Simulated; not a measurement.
# AlNH (doublet): from Hartree-Fock to the top rungs, cc-pVTZ

Aim: climb from Hartree-Fock through coupled cluster and multireference methods for AlNH (doublet) at one geometry and basis, and see what each rung misses.

Program: an electronic-structure code, Gaussian basis. Level of theory: cc-pVTZ, core rule «outside noble gas», up to 6 orbitals frozen. These are calculated values, not measurements.

The runs, in order: UHF; CCSD(T) on ROHF; CCSD(T) on UHF; BCCD(T) on ROHF; CCSDT(Q) on ROHF; CCSDT(Q) on UHF; CASSCF and MRCISD+Q, 9 electrons in 9 orbitals; CASSCF and NEVPT4(SD), 9 electrons in 9 orbitals; CASSCF and NEVPT2, 9 electrons in 9 orbitals.

12 further runs of the same task are left out: 7 for a known fault of the program, 5 set aside as unsound or not needed.

### 1 What is computed

The geometry is a PBE0/def2-TZVP stationary point (not a proven minimum).

3 atoms, charge 0, spin multiplicity 2.

Atoms are counted from 1 here; the program's logs count them from 0.

Bond lengths: Al1–N2 1.737 Å, N2–H3 1.016 Å. Angles: Al1–N2–H3 130.8°.

In the tables R marks a restricted open-shell determinant and U an unrestricted one; 'valence' is the active space of 9 electrons in 9 orbitals; energies count from the table's Hartree-Fock row.

### 2 UHF

Input file in.yaml:

```yaml
crystal:
  periodic: [false, false, false]
  atoms:
    - {symbol: Al, position_ang: [0.000000, 0.032676, 0.636525]}
    - {symbol: N, position_ang: [0.000000, -0.106661, -1.095305]}
    - {symbol: H, position_ang: [0.000000, 0.607486, -1.818390]}
basis:
  gaussian: {orbitals: cc-pVTZ}
magnetization: {spin_polarized: true, initial_magnetization: 1}
hamiltonian: {xc: hf}
output: {orbitals: {seedname: orbitals}}
```

On the command line:

```console
dft run in.yaml --threads 1 --pin off --events-out ev --progress --plain --max-ram 4096MiB --backend cpu
```

The log of the run:

```text
Functional definition: HF
  name "HF"
  cite "Fock, Z. Phys. 61, 126 (1930) doi:10.1007/BF01340294"
  parent pbe
  exchange = exact_x
  correlation = 0
621 factors; their error is unknown
mean field evaluation 1: about -8072.9421 eV, gradient 3.3e1 eV
mean field evaluation 2: about -8070.5998 eV, gradient 4.0e1 eV
mean field evaluation 4: about -8079.0453 eV, gradient 2.3e0 eV
mean field evaluation 8: about -8079.7459 eV, gradient 1.1e0 eV
mean field evaluation 16: about -8079.8894 eV, gradient 1.4e-3 eV
mean field evaluation 32: about -8079.9396 eV, gradient 1.4e-4 eV
mean field evaluation 64: about -8079.9105 eV, gradient 4.3e-2 eV
mean field evaluation 96: about -8079.8521 eV, gradient 6.5e-1 eV
mean field evaluation 128: about -8079.6933 eV, gradient 1.4e0 eV
mean field evaluation 160: about -8079.8846 eV, gradient 3.3e-1 eV
mean field evaluation 192: about -8079.9384 eV, gradient 2.7e-2 eV
mean field evaluation 224: about -8079.6784 eV, gradient 1.2e0 eV
mean field evaluation 256: about -8068.3706 eV, gradient 2.3e1 eV
mean field evaluation 288: about -8078.8476 eV, gradient 1.1e-1 eV
mean field evaluation 320: about -8077.7033 eV, gradient 5.1e0 eV
mean field evaluation 352: about -8074.3830 eV, gradient 2.5e0 eV
mean field evaluation 384: about -8079.9347 eV, gradient 4.8e-1 eV
mean field evaluation 416: about -8075.0801 eV, gradient 1.1e1 eV
mean field -8079.93960140 eV, -296.9323035715 hartree, gradient 8.3e-6 eV, S^2 0.932900; 7 other end points of the search recorded, 0 dependent functions left out
reference -8079.93960140 eV, -296.9323035715 hartree; 11, 10 occupied and 67, 68 virtual orbitals, 621 factors
Total energy: -8079.93960140 eV, -296.9323035715 hartree
```

Run time: 4.4 s. Hardware: 1 thread of AMD EPYC 7R13, shared host.

From the report: ⟨S²⟩ of the determinant 0.933 (pure doublet: 0.75).

### 3 CCSD(T) on ROHF

in.yaml: that of step 2 with these lines changed.

```diff
@@ -8,4 +8,3 @@
   gaussian: {orbitals: cc-pVTZ}
-magnetization: {spin_polarized: true, initial_magnetization: 1}
-hamiltonian: {xc: hf}
-output: {orbitals: {seedname: orbitals}}
+magnetization: {spin_polarized: false, initial_magnetization: 1}
+correlation: {method: ccsd_t, electrons: outside_noble_gas}
```

Launched as before.

The log of the run, shortened:

```text
Functional definition: HF
  name "HF"
  cite "Fock, Z. Phys. 61, 126 (1930) doi:10.1007/BF01340294"
  parent pbe
[...]
476 factors; integrals over basis functions are off by at most 1.1e-3 eV
[...]
mean field -8079.79293751 eV, -296.9269137732 hartree, gradient 6.7e-7 eV, S^2 0.750000; 12 other end points of the search recorded, 0 dependent functions left out
[...]
determinant -8079.79293751 eV, -296.9269137732 hartree, with singles and doubles -8086.79544860 eV, -297.1842513091 hartree
determinant -8079.63337191 eV, -296.9210498456 hartree, with singles and doubles -8086.87838485 eV, -297.1872991603 hartree
determinant -8074.63045703 eV, -296.7371961146 hartree, with singles and doubles -8083.01991079 eV, -297.0455028537 hartree
determinant -8079.79293751 eV, -296.9269137732 hartree, with singles and doubles -8086.70589290 eV, -297.1809601980 hartree
determinant -8079.63337191 eV, -296.9210498456 hartree, with singles and doubles -8086.85187538 eV, -297.1863249550 hartree
[...]
6 core orbitals not correlated: weight in the atoms' cores, before any rotation towards them, 1.000 or more for the frozen orbitals, at most 0.000 for the correlated occupied ones
reference -8079.63337191 eV, -296.9210498456 hartree; 5, 4 occupied and 67, 68 virtual orbitals, 476 factors
second order -6.30518068 eV of doubles, -0.09138446 eV of singles
cycle   1  -7.21850323 eV  change    2.3e-7 eV  update   2.3e-6
perturbative correction -0.31725670 eV, -0.0116589688 hartree
Total energy: -8087.16913185 eV, -297.1979839152 hartree
```

It took 24 s on 1 thread of AMD EPYC 7R13, shared host; peak memory 0.33 GiB.

From the report: correlation -7.5358 eV; T1 0.094; largest double amplitude 0.08.

### 4 CCSD(T) on UHF

in.yaml: that of step 3 with these lines changed.

```diff
@@ -8,3 +8,3 @@
   gaussian: {orbitals: cc-pVTZ}
-magnetization: {spin_polarized: false, initial_magnetization: 1}
+magnetization: {spin_polarized: true, initial_magnetization: 1}
 correlation: {method: ccsd_t, electrons: outside_noble_gas}
```

Launched as before.

The log of the run, shortened:

```text
Functional definition: HF
  name "HF"
  cite "Fock, Z. Phys. 61, 126 (1930) doi:10.1007/BF01340294"
  parent pbe
[...]
476 factors; integrals over basis functions are off by at most 1.1e-3 eV
[...]
mean field -8079.93978873 eV, -296.9323104558 hartree, gradient 3.1e-6 eV, S^2 0.932899; 23 other end points of the search recorded, 0 dependent functions left out
determinant -8079.93978873 eV, -296.9323104558 hartree, with singles and doubles -8086.81381606 eV, -297.1849263010 hartree
determinant -8079.90916299 eV, -296.9311849809 hartree, with singles and doubles -8086.79189151 eV, -297.1841205886 hartree
determinant -8079.88963703 eV, -296.9304674150 hartree, with singles and doubles -8086.87998017 eV, -297.1873577870 hartree
determinant -8078.84835509 eV, -296.8922010094 hartree, with singles and doubles -8086.32009553 eV, -297.1667824060 hartree
[...]
determinant -8079.93978873 eV, -296.9323104558 hartree, with singles and doubles -8086.80330423 eV, -297.1845399983 hartree
determinant -8079.90916299 eV, -296.9311849809 hartree, with singles and doubles -8086.70869269 eV, -297.1810630882 hartree
determinant -8079.88963703 eV, -296.9304674150 hartree, with singles and doubles -8086.85282855 eV, -297.1863599835 hartree
determinant -8078.78770569 eV, -296.8899721851 hartree, with singles and doubles -8086.64949150 eV, -297.1788874847 hartree
6 core orbitals not correlated: weight in the atoms' cores, before any rotation towards them, 1.000 or more for the frozen orbitals, at most 0.000 for the correlated occupied ones
reference -8079.88963703 eV, -296.9304674150 hartree; 5, 4 occupied and 67, 68 virtual orbitals, 476 factors
second order -6.10964744 eV of doubles, -0.00000000 eV of singles
cycle   1  -6.96319024 eV  change    1.3e-6 eV  update   2.6e-6
perturbative correction -0.31542782 eV, -0.0115917585 hartree
Total energy: -8087.16825509 eV, -297.1979516949 hartree
```

Run time: 36 s. Hardware: 1 thread of AMD EPYC 7R13, shared host; peak memory 0.33 GiB.

From the report: ⟨S²⟩ of the determinant 0.962 (pure doublet: 0.75); correlation -7.2786 eV; T1 0.072; largest double amplitude 0.08.

### 5 BCCD(T) on ROHF

in.yaml: that of step 4 with these lines changed.

```diff
@@ -8,3 +8,3 @@
   gaussian: {orbitals: cc-pVTZ}
-magnetization: {spin_polarized: true, initial_magnetization: 1}
-correlation: {method: ccsd_t, electrons: outside_noble_gas}
+magnetization: {spin_polarized: false, initial_magnetization: 1}
+correlation: {method: bccd_t, electrons: outside_noble_gas}
```

Launched as before.

The log of the run, shortened:

```text
Functional definition: HF
  name "HF"
  cite "Fock, Z. Phys. 61, 126 (1930) doi:10.1007/BF01340294"
  parent pbe
[...]
476 factors; integrals over basis functions are off by at most 1.1e-3 eV
[...]
mean field -8079.79293751 eV, -296.9269137732 hartree, gradient 6.7e-7 eV, S^2 0.750000; 12 other end points of the search recorded, 0 dependent functions left out
[...]
determinant -8079.79293751 eV, -296.9269137732 hartree, with singles and doubles -8086.79544860 eV, -297.1842513091 hartree
determinant -8079.63337191 eV, -296.9210498456 hartree, with singles and doubles -8086.87838485 eV, -297.1872991603 hartree
determinant -8074.63045703 eV, -296.7371961146 hartree, with singles and doubles -8083.01991079 eV, -297.0455028537 hartree
determinant -8079.79293751 eV, -296.9269137732 hartree, with singles and doubles -8086.70589290 eV, -297.1809601980 hartree
determinant -8079.63337191 eV, -296.9210498456 hartree, with singles and doubles -8086.85187538 eV, -297.1863249550 hartree
[...]
6 core orbitals not correlated: weight in the atoms' cores, before any rotation towards them, 1.000 or more for the frozen orbitals, at most 0.000 for the correlated occupied ones
reference -8079.63337191 eV, -296.9210498456 hartree; 5, 4 occupied and 67, 68 virtual orbitals, 476 factors
second order -6.30518068 eV of doubles, -0.09138446 eV of singles
cycle   1  -7.18598061 eV  change    3.3e-2 eV  update   6.7e-2
[...]
cycle  15  -7.15620134 eV  change   -7.4e-6 eV  update   1.0e-5
perturbative correction -0.40224151 eV, -0.0147821029 hartree
Total energy: -8087.19181477 eV, -297.1988174972 hartree
```

Wall time 25 s (1 thread of AMD EPYC 7R13, shared host); peak memory 0.35 GiB.

From the report: correlation -7.5584 eV; largest double amplitude 0.07.

### 6 CCSDT(Q) on ROHF

in.yaml: that of step 5 with these lines changed.

```diff
@@ -9,2 +9,2 @@
 magnetization: {spin_polarized: false, initial_magnetization: 1}
-correlation: {method: bccd_t, electrons: outside_noble_gas}
+correlation: {method: ccsdt_q, electrons: outside_noble_gas}
```

On the command line:

```console
dft run in.yaml --threads 2 --pin off --events-out ev --progress --plain --max-ram 24576MiB --backend cuda --devices 0, --max-vram 18GiB
```

The log of the run, shortened:

```text
Functional definition: HF
  name "HF"
  cite "Fock, Z. Phys. 61, 126 (1930) doi:10.1007/BF01340294"
  parent pbe
[...]
939 factors; integrals over basis functions are off by at most 1.8e-7 eV
[...]
mean field -8079.79296262 eV, -296.9269146959 hartree, gradient 6.4e-7 eV, S^2 0.750000; 12 other end points of the search recorded, 0 dependent functions left out
[...]
determinant -8079.79296262 eV, -296.9269146959 hartree, with singles and doubles -8086.79548465 eV, -297.1842526342 hartree
determinant -8079.63339818 eV, -296.9210508107 hartree, with singles and doubles -8086.87842590 eV, -297.1873006688 hartree
determinant -8074.63048632 eV, -296.7371971912 hartree, with singles and doubles -8083.01994939 eV, -297.0455042725 hartree
determinant -8079.79296262 eV, -296.9269146959 hartree, with singles and doubles -8086.70591127 eV, -297.1809608730 hartree
determinant -8079.63339818 eV, -296.9210508107 hartree, with singles and doubles -8086.85189331 eV, -297.1863256140 hartree
[...]
6 core orbitals not correlated: weight in the atoms' cores, before any rotation towards them, 1.000 or more for the frozen orbitals, at most 0.000 for the correlated occupied ones
reference -8079.63339818 eV, -296.9210508107 hartree; 5, 4 occupied and 67, 68 virtual orbitals, 939 factors
second order -6.30519960 eV of doubles, -0.09138452 eV of singles
cycle   1  -6.75855535 eV  change   -3.6e-1 eV  update   9.9e-2
[...]
cycle  26  -7.59873863 eV  change    2.7e-7 eV  update   5.0e-7
perturbative correction -0.03271859 eV, -0.0012023860 hartree
Total energy: -8087.26485540 eV, -297.2015016910 hartree
```

Run time: 27 s. Hardware: 1 × H100 (card shared with other runs) with 2 threads of AMD EPYC 7R13, shared host; peak host memory 0.84 GiB.

From the report: correlation -7.6315 eV; T1 0.114; largest double amplitude 0.11.

[end of part 1 of 2]
